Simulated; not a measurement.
# AlSiP (singlet): correlated methods under varied settings

What do other methods and options give for AlSiP (singlet) at this geometry, and how long do they take?

Program: an electronic-structure code, Gaussian basis. Level of theory: the settings change from run to run. These are calculated values, not measurements.

31 further runs of the same task are left out: 22 that didn't finish, 9 set aside as unsound or not needed.

## (1) What is computed

The geometry is a PBE0/def2-TZVP stationary point (not a proven minimum).

3 atoms, charge 0, spin multiplicity 1.

Atoms are counted from 1 here; the program's logs count them from 0.

Bond lengths: Al1–Si2 2.588 Å, Si2–P3 1.976 Å. Angles: Al1–Si2–P3 180.0°.

## (2) CASCI(8,5)/STO-3G

File in.yaml:

```yaml
crystal:
  periodic: [false, false, false]
  atoms:
    - {symbol: Al, position_ang: [0.000000, 0.000000, 2.384233]}
    - {symbol: Si, position_ang: [0.000000, 0.000000, -0.204167]}
    - {symbol: P, position_ang: [0.000000, 0.000000, -2.180067]}
basis:
  gaussian: {orbitals: STO-3G, fitting: {mean_field: def2-universal-jkfit}}
correlation: {active_space: {window: {electrons: 8, orbitals: 5}, fixed_orbitals: true}}
scf: {lower_state_search: light}
```

Started as:

```console
$ dft run in.yaml --threads 1 --pin off --events-out ev --progress --plain --max-ram 2393MiB
```

Output:

```text
Functional definition: HF
  name "HF"
  cite "Fock, Z. Phys. 61, 126 (1930) doi:10.1007/BF01340294"
  parent pbe
  exchange = exact_x
  correlation = 0
384 factors; integrals over basis functions are off by at most 8.1e-3 eV
mean field evaluation 1: about -23433.6607 eV, gradient 3.1e1 eV
mean field evaluation 2: about -23429.7290 eV, gradient 4.7e1 eV
mean field evaluation 4: about -23438.5330 eV, gradient 5.9e-1 eV
mean field evaluation 8: about -23425.9262 eV, gradient 2.2e1 eV
mean field evaluation 16: about -23429.4954 eV, gradient 1.4e0 eV
mean field evaluation 32: about -23423.6383 eV, gradient 9.2e0 eV
mean field -23438.53735616 eV, -861.3503606277 hartree, gradient 1.7e-6 eV, S^2 0.000000; 5 other end points of the search recorded, 0 dependent functions left out
reference -23438.53735616 eV, -861.3503606277 hartree; 21, 21 occupied and 6, 6 virtual orbitals, 384 factors
state -23438.69326938 eV, -861.3560903330 hartree
WARN: the results are in doubt because the space or a class takes a part of the degenerate orbitals at 7.5217 eV
Total energy: -23438.69326938 eV, -861.3560903330 hartree
In doubt: the space or a class takes a part of the degenerate orbitals at 7.5217 eV
```

Run time: 5 s. Hardware: 1 thread of Intel Xeon at 2.50GHz, shared host.

From the report: 9 determinants; active occupations 2.00, 2.00, 1.99, 1.99, 0.02. Mind the lines of doubt at the end of the log.

## (3) CCSD(T) on RHF/6-31G

File in.yaml:

```yaml
crystal:
  periodic: [false, false, false]
  atoms:
    - {symbol: Al, position_ang: [0.000000, 0.000000, 2.384233]}
    - {symbol: Si, position_ang: [0.000000, 0.000000, -0.204167]}
    - {symbol: P, position_ang: [0.000000, 0.000000, -2.180067]}
basis:
  gaussian: {orbitals: 6-31G}
magnetization: {spin_polarized: false}
correlation: {method: ccsd_t, electrons: valence}
```

Launched as before.

Output, shortened:

```text
Functional definition: HF
  name "HF"
  cite "Fock, Z. Phys. 61, 126 (1930) doi:10.1007/BF01340294"
  parent pbe
[...]
418 factors; integrals over basis functions are off by at most 1.1e-4 eV
[...]
mean field -23712.57643856 eV, -871.4211111554 hartree, gradient 2.0e-6 eV, S^2 0.000000; 10 other end points of the search recorded, 0 dependent functions left out; unrestricted orbitals would lower it
determinant -23712.57643856 eV, -871.4211111554 hartree, with singles and doubles -23717.21899239 eV, -871.5917218618 hartree
determinant -23706.81197008 eV, -871.2092708461 hartree, with singles and doubles -23710.40428335 eV, -871.3412859238 hartree
determinant -23706.68443610 eV, -871.2045840587 hartree, with singles and doubles -23711.75492971 eV, -871.3909212620 hartree
15 core orbitals not correlated: weight in the atoms' cores, before any rotation towards them, 1.000 or more for the frozen orbitals, at most 0.000 for the correlated occupied ones
reference -23712.57643856 eV, -871.4211111554 hartree; 6, 6 occupied and 18, 18 virtual orbitals, 418 factors
second order -4.18141338 eV of doubles, -0.00000000 eV of singles
cycle   1  -4.64401626 eV  change   -1.5e-3 eV  update   1.6e-3
[...]
cycle   7  -4.64584039 eV  change   -1.0e-5 eV  update   2.9e-6
perturbative correction -0.17345676 eV, -0.0063744183 hartree
Total energy: -23717.39573571 eV, -871.5982170589 hartree
```

Run time: 15 s. Hardware: 1 thread of Intel Xeon at 2.50GHz, shared host.

From the report: correlation -4.8193 eV; T1 0.020; largest double amplitude 0.10.

## (4) HF/cc-pVDZ

in.yaml: that of step 3 with these lines changed.

```diff
@@ -7,4 +7,6 @@
 basis:
-  gaussian: {orbitals: 6-31G}
-magnetization: {spin_polarized: false}
-correlation: {method: ccsd_t, electrons: valence}
+  gaussian: {orbitals: cc-pVDZ}
+magnetization: {spin_polarized: true, initial_magnetization: 0}
+hamiltonian: {xc: hf}
+scf: {lower_state_search: full}
+output: {orbitals: {seedname: orbitals}}
```

The command is unchanged.

Output, shortened:

```text
Functional definition: HF
  name "HF"
  cite "Fock, Z. Phys. 61, 126 (1930) doi:10.1007/BF01340294"
  parent pbe
[...]
559 factors; integrals over basis functions are off by at most 8.7e-4 eV
[...]
mean field -23715.66775215 eV, -871.5347148345 hartree, gradient 8.7e-6 eV, S^2 0.995100; 11 other end points of the search recorded, 0 dependent functions left out
reference -23715.66775215 eV, -871.5347148345 hartree; 21, 21 occupied and 33, 33 virtual orbitals, 559 factors
Total energy: -23715.66775215 eV, -871.5347148345 hartree
```

Run time: 34 s. Hardware: 1 thread of Intel Xeon at 2.50GHz, shared host.

From the report: ⟨S²⟩ of the determinant 0.995 (pure singlet: 0.00). The determinant is far from a pure spin state, so its energy mixes those of several spin states (harmless only where they are near-degenerate, as at dissociation).

## (5) BCCD/cc-pVDZ

File in.yaml:

```yaml
crystal:
  periodic: [false, false, false]
  atoms:
    - {symbol: Al, position_ang: [0.000000, 0.000000, 2.384233]}
    - {symbol: Si, position_ang: [0.000000, 0.000000, -0.204167]}
    - {symbol: P, position_ang: [0.000000, 0.000000, -2.180067]}
basis:
  gaussian: {orbitals: cc-pVDZ}
magnetization: {spin_polarized: false}
hamiltonian: {xc: {name: B3LYP}}
correlation: {method: bccd, electrons: outside_noble_gas}
output: {forces: true}
```

The command is unchanged.

Output, shortened:

```text
Functional definition: B3LYP
  name "B3LYP"
  cite "Stephens, Devlin, Chabalowski & Frisch, J. Phys. Chem. 98, 11623 (1994) doi:10.1021/j100096a001"
  cite "Becke, Phys. Rev. A 38, 3098 (1988) doi:10.1103/PhysRevA.38.3098"
  cite "Lee, Yang & Parr, Phys. Rev. B 37, 785 (1988) doi:10.1103/PhysRevB.37.785"
  cite "Vosko, Wilk & Nusair, Can. J. Phys. 58, 1200 (1980) doi:10.1139/p80-159"
[...]
559 factors; integrals over basis functions are off by at most 8.7e-4 eV
[...]
mean field -23762.78645650 eV, -873.2662952812 hartree, gradient 6.0e-6 eV, S^2 0.000000; 0 other end points of the search recorded, 0 dependent functions left out
15 core orbitals not correlated: weight in the atoms' cores, before any rotation towards them, 1.000 or more for the frozen orbitals, at most 0.000 for the correlated occupied ones
reference -23714.74956256 eV, -871.5009719895 hartree; 6, 6 occupied and 33, 33 virtual orbitals, 559 factors
second order -7.41727880 eV of doubles, -0.27669162 eV of singles
cycle   1  -7.35669951 eV  change    3.2e-1 eV  update   1.7e-1
[...]
cycle  14  -7.96175387 eV  change    3.9e-6 eV  update   1.4e-6
[...]
Total energy: -23722.71131643 eV, -871.7935610477 hartree
Atom 0 at     0.000000     0.000000     2.384233 Å, force    -0.000000     0.000000     0.051705 eV/Å
Atom 1 at     0.000000     0.000000    -0.204167 Å, force     0.000000     0.000000     0.964581 eV/Å
Atom 2 at     0.000000     0.000000    -2.180067 Å, force     0.000000    -0.000000    -1.016286 eV/Å
Dipole moment:     0.000000    -0.000000     0.915287 e Å
```

It took 24 s on 1 thread of Intel Xeon at 2.50GHz, shared host.

From the report: correlation -7.9618 eV; largest double amplitude 0.08.

## (6) MP2 on UHF/cc-pVDZ

File in.yaml:

```yaml
crystal:
  periodic: [false, false, false]
  atoms:
    - {symbol: Al, position_ang: [0.000000, 0.000000, 2.384233]}
    - {symbol: Si, position_ang: [0.000000, 0.000000, -0.204167]}
    - {symbol: P, position_ang: [0.000000, 0.000000, -2.180067]}
basis:
  gaussian: {orbitals: cc-pVDZ}
magnetization: {spin_polarized: true, initial_magnetization: 0}
correlation: {method: mp2, electrons: valence}
```

Launched as before.

Output, shortened:

```text
Functional definition: HF
  name "HF"
  cite "Fock, Z. Phys. 61, 126 (1930) doi:10.1007/BF01340294"
  parent pbe
[...]
559 factors; integrals over basis functions are off by at most 8.7e-4 eV
[...]
mean field -23715.66775215 eV, -871.5347148345 hartree, gradient 3.6e-6 eV, S^2 0.995102; 15 other end points of the search recorded, 0 dependent functions left out
15 core orbitals not correlated: weight in the atoms' cores, before any rotation towards them, 1.000 or more for the frozen orbitals, at most 0.000 for the correlated occupied ones
reference -23715.66775215 eV, -871.5347148345 hartree; 6, 6 occupied and 33, 33 virtual orbitals, 559 factors
second order -5.55695890 eV of doubles, -0.00000000 eV of singles
Total energy: -23721.22471105 eV, -871.7389293076 hartree
```

Run time: 41 s. Hardware: 1 thread of Intel Xeon at 2.50GHz, shared host.

From the report: ⟨S²⟩ of the determinant 0.995 (pure singlet: 0.00). The determinant is far from a pure spin state, so its energy mixes those of several spin states (harmless only where they are near-degenerate, as at dissociation).

## (7) BCCD/cc-pVDZ

in.yaml: that of step 6 with these lines changed.

```diff
@@ -8,3 +8,6 @@
   gaussian: {orbitals: cc-pVDZ}
-magnetization: {spin_polarized: true, initial_magnetization: 0}
-correlation: {method: mp2, electrons: valence}
+magnetization: {spin_polarized: false}
+hamiltonian: {xc: {name: r2SCAN}}
+correlation: {method: bccd, electrons: valence}
+accuracy: high
+scf: {lower_state_search: light}
```

The command is unchanged.

Output, shortened:

```text
Functional definition: r2SCAN
  name "r2SCAN"
  cite "Furness, Kaplan, Ning, Perdew & Sun, J. Phys. Chem. Lett. 11, 8208 (2020) doi:10.1021/acs.jpclett.0c02405"
  cite "Furness, Kaplan, Ning, Perdew & Sun, J. Phys. Chem. Lett. 11, 9248 (2020) doi:10.1021/acs.jpclett.0c03077"
  parent r2scan
[...]
1059 factors; integrals over basis functions are off by at most 3.6e-9 eV
[...]
mean field -23758.98092960 eV, -873.1264447470 hartree, gradient 9.6e-8 eV, S^2 0.000000; 0 other end points of the search recorded, 0 dependent functions left out
15 core orbitals not correlated: weight in the atoms' cores, before any rotation towards them, 1.000 or more for the frozen orbitals, at most 0.000 for the correlated occupied ones
reference -23714.75696192 eV, -871.5012439111 hartree; 6, 6 occupied and 33, 33 virtual orbitals, 1059 factors
second order -7.45858936 eV of doubles, -0.29207949 eV of singles
cycle   1  -7.36839810 eV  change    3.7e-1 eV  update   1.8e-1
[...]
cycle  25  -7.99258253 eV  change  -3.4e-10 eV  update  8.4e-10
Total energy: -23722.74954445 eV, -871.7949659015 hartree
```

It took 42 s on 1 thread of Intel Xeon at 2.50GHz, shared host.

From the report: correlation -7.9926 eV; largest double amplitude 0.08.

## (8) BCCD(T) on RHF/cc-pVDZ

in.yaml: that of step 7 with these lines changed.

```diff
@@ -9,5 +9,3 @@
 magnetization: {spin_polarized: false}
-hamiltonian: {xc: {name: r2SCAN}}
-correlation: {method: bccd, electrons: valence}
+correlation: {method: bccd_t, electrons: outside_noble_gas}
 accuracy: high
-scf: {lower_state_search: light}
```

Launched as before.

Output, shortened:

```text
Functional definition: HF
  name "HF"
  cite "Fock, Z. Phys. 61, 126 (1930) doi:10.1007/BF01340294"
  parent pbe
[...]
1059 factors; integrals over basis functions are off by at most 3.6e-9 eV
[...]
mean field -23715.25936758 eV, -871.5197069783 hartree, gradient 1.7e-8 eV, S^2 0.000000; 8 other end points of the search recorded, 0 dependent functions left out; unrestricted orbitals would lower it
determinant -23715.25936758 eV, -871.5197069783 hartree, with singles and doubles -23722.88026117 eV, -871.7997696521 hartree
determinant -23709.62560820 eV, -871.3126701399 hartree, with singles and doubles -23716.69546185 eV, -871.5724824695 hartree
determinant -23709.56273683 eV, -871.3103596596 hartree, with singles and doubles -23717.67195951 eV, -871.6083680964 hartree
15 core orbitals not correlated: weight in the atoms' cores, before any rotation towards them, 1.000 or more for the frozen orbitals, at most 0.000 for the correlated occupied ones
reference -23715.25936758 eV, -871.5197069783 hartree; 6, 6 occupied and 33, 33 virtual orbitals, 1059 factors
second order -6.85449128 eV of doubles, -0.00000000 eV of singles
cycle   1  -7.57763149 eV  change    4.3e-2 eV  update   2.6e-2
[...]
cycle  23  -7.58801046 eV  change  -7.2e-10 eV  update   1.0e-9
perturbative correction -0.53582234 eV, -0.0196911077 hartree
Total energy: -23723.38320037 eV, -871.8182523269 hartree
```

Run time: 36 s. Hardware: 1 thread of Intel Xeon at 2.50GHz, shared host.

From the report: correlation -8.1238 eV; largest double amplitude 0.08.

## (9) HF/def2-SVPD

in.yaml: that of step 8 with these lines changed.

```diff
@@ -7,5 +7,7 @@
 basis:
-  gaussian: {orbitals: cc-pVDZ}
+  gaussian: {orbitals: def2-SVPD}
 magnetization: {spin_polarized: false}
-correlation: {method: bccd_t, electrons: outside_noble_gas}
+hamiltonian: {xc: hf}
 accuracy: high
+scf: {lower_state_search: off}
+output: {forces: true, orbitals: {seedname: orbitals}}
```

Same command.

Output, shortened:

```text
Functional definition: HF
  name "HF"
  cite "Fock, Z. Phys. 61, 126 (1930) doi:10.1007/BF01340294"
  parent pbe
[...]
1147 factors; integrals over basis functions are off by at most 4.0e-9 eV
[...]
mean field -23707.58749513 eV, -871.2377708662 hartree, gradient 3.1e-8 eV, S^2 0.000000; 0 other end points of the search recorded, 0 dependent functions left out
[...]
reference -23707.58749513 eV, -871.2377708662 hartree; 21, 21 occupied and 51, 51 virtual orbitals, 1147 factors
Total energy: -23707.58749513 eV, -871.2377708662 hartree
Atom 0 at     0.000000     0.000000     2.384233 Å, force     0.000000    -0.000000     0.239336 eV/Å
Atom 1 at     0.000000     0.000000    -0.204167 Å, force     0.000000    -0.000000    -1.200271 eV/Å
Atom 2 at     0.000000     0.000000    -2.180067 Å, force    -0.000000     0.000000     0.960934 eV/Å
Dipole moment:    -0.000000    -0.000000     1.114262 e Å
Checks for a lower state left out: stability, starts, cluster_reference, orbital_swaps, neighbouring_geometries, increment
```

Run time: 7 s. Hardware: 1 thread of Intel Xeon at 2.50GHz, shared host.

## (10) CCSDT/STO-3G

File in.yaml:

```yaml
crystal:
  periodic: [false, false, false]
  atoms:
    - {symbol: Al, position_ang: [0.000000, 0.000000, 2.384233]}
    - {symbol: Si, position_ang: [0.000000, 0.000000, -0.204167]}
    - {symbol: P, position_ang: [0.000000, 0.000000, -2.180067]}
basis:
  gaussian: {orbitals: STO-3G, point_charges: [{charge: -1.00, position_ang: [4.266, 0.415, -0.187]}]}
magnetization: {spin_polarized: false}
hamiltonian: {xc: {name: B3LYP}}
correlation: {method: ccsdt, electrons: outside_noble_gas}
scf: {lower_state_search: off}
```

Launched as before.

Output, shortened:

```text
Functional definition: B3LYP
  name "B3LYP"
  cite "Stephens, Devlin, Chabalowski & Frisch, J. Phys. Chem. 98, 11623 (1994) doi:10.1021/j100096a001"
  cite "Becke, Phys. Rev. A 38, 3098 (1988) doi:10.1103/PhysRevA.38.3098"
  cite "Lee, Yang & Parr, Phys. Rev. B 37, 785 (1988) doi:10.1103/PhysRevB.37.785"
  cite "Vosko, Wilk & Nusair, Can. J. Phys. 58, 1200 (1980) doi:10.1139/p80-159"
[...]
448 factors; integrals over basis functions are off by at most 2.7e-8 eV
[...]
mean field -23482.88660281 eV, -862.9801653812 hartree, gradient 1.1e-6 eV, S^2 0.000000; 0 other end points of the search recorded, 0 dependent functions left out
15 core orbitals not correlated: weight in the atoms' cores, before any rotation towards them, 0.999 or more for the frozen orbitals, at most 0.000 for the correlated occupied ones
reference -23438.15514649 eV, -861.3363146812 hartree; 6, 6 occupied and 6, 6 virtual orbitals, 448 factors
second order -4.93686845 eV of doubles, -0.18637445 eV of singles
cycle   1  -4.27713943 eV  change    8.2e-1 eV  update   2.0e-1
[...]
cycle  19  -5.16546368 eV  change   -8.1e-7 eV  update   4.1e-7
Total energy: -23443.32061017 eV, -861.5261419702 hartree
Checks for a lower state left out: stability, starts, cluster_reference, orbital_swaps, neighbouring_geometries, increment
```

Wall time 2.6 s (1 thread of Intel Xeon at 2.50GHz, shared host).

From the report: correlation -5.1655 eV; T1 0.021; largest double amplitude 0.11. The orbitals are Kohn-Sham ones, so correlation energy and T1 don't compare with those on Hartree-Fock orbitals.

## (11) All runs side by side

 † marks a result that the program doubts.

| level | correlated | functions | energy (eV) | time |
| --- | --- | --- | --- | --- |
| CASCI(8,5)/STO-3G † |  | 27 | -23438.6933 | 5 s |
| CCSD(T) on RHF/6-31G | valence | 39 | -23717.3957 | 15 s |
| HF/cc-pVDZ |  | 54 | -23715.6678 | 34 s |
| BCCD/cc-pVDZ (on B3LYP orbitals) | outside noble gas | 54 | -23722.7113 | 24 s |
| MP2 on UHF/cc-pVDZ | valence | 54 | -23721.2247 | 41 s |
| BCCD/cc-pVDZ (on r2SCAN orbitals) | valence | 54 | -23722.7495 | 42 s |
| BCCD(T) on RHF/cc-pVDZ | outside noble gas | 54 | -23723.3832 | 36 s |
| HF/def2-SVPD |  | 72 | -23707.5875 | 7 s |
| CCSDT/STO-3G (beside a point charge, on B3LYP orbitals) | outside noble gas | 27 | -23443.3206 | 2.6 s |

## (12) Summary of results

| quantity | value |
| --- | --- |
| runs | 9 |
| quickest | CCSDT/STO-3G (beside a point charge, on B3LYP orbitals), 2.6 s |
| slowest | BCCD/cc-pVDZ (on r2SCAN orbitals), 42 s |

What this shows: Total energies in different bases, with other cores or another treatment of relativity can't be set against each other. BCCD/cc-pVDZ (on r2SCAN orbitals) took 16 times as long as CCSDT/STO-3G (beside a point charge, on B3LYP orbitals); the jobs differ in more than the method.
